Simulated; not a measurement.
In PBE+D3(BJ) (plane waves, PAW), Li in the bcc (W type) structure (Im-3m) relaxes to a = 3.322 Å.

Electronic character: metallic (no gap).

Measured, for comparison: a (Å) 3.449 [static lattice; 0 K; as given in Gábor I. Csonka, John P. Perdew, Adrienn Ruzsinszky et al., Physical Review B (2009), arXiv:0903.4037] against 3.322. The calculation is for a static lattice.

The PBE+D3(BJ) relaxation kept the symmetry of its start. The pairwise dispersion correction was not fitted to metals.

Potentials: the later of the program's two PAW sets.
